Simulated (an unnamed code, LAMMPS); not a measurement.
**Ladder of methods for the surface energy (computed: mean of the (100), (110) and (111) faces) of bcc Mo**

Reference value: 2.9 J/m² (measured, 0 K, average face, approximate extrapolation to 0 K; as tabulated in Mehl and Papaconstantopoulos (1996), arXiv:mtrl-th/9602003).

| level (code) | value (J/m²) | difference (%) |
|---|---|---|
| MEAM library.meam-Mo (LAMMPS) | 1.73 | -40 |
| SNAP Mo_Chen_PRM2017.snap (LAMMPS) | 2.83 | -2.4 |
| SNAP Mo_Zuo_JPCA2020.quadratic.snap (LAMMPS) | 2.51 | -13.4 |
| LDA (unnamed code) | 3.45 | +19.0 |
| PBE (unnamed code) | 3.01 | +3.8 |
| PBEsol (unnamed code) | 3.34 | +15.2 |

Nearest, and too close to rank given doubts on the reference and the settings, and temperature and zero-point motion: SNAP Mo_Chen_PRM2017.snap (-2.4 %), PBE (+3.8 %). MEAM library.meam-Mo (-40 %) lies farthest from it. Within 10 %: SNAP Mo_Chen_PRM2017.snap, PBE.

Computed faces are unreconstructed. Each level is taken at its own relaxed cell. The unnamed code's density-functional and Hartree–Fock values are scalar-relativistic unless marked +SOC, with PAW data made under PBE.

Empirical potentials (MEAM library.meam-Mo) are fitted to chosen data, which need not cover the solid at hand: agreement can be built in, and what lay outside the fit can be far off. Machine-learned potentials (SNAP Mo_Chen_PRM2017.snap, SNAP Mo_Zuo_JPCA2020.quadratic.snap) are trained on DFT data, which may include these solids.

Differences are worked out from the printed values.

The unnamed code is a program for electronic structure.
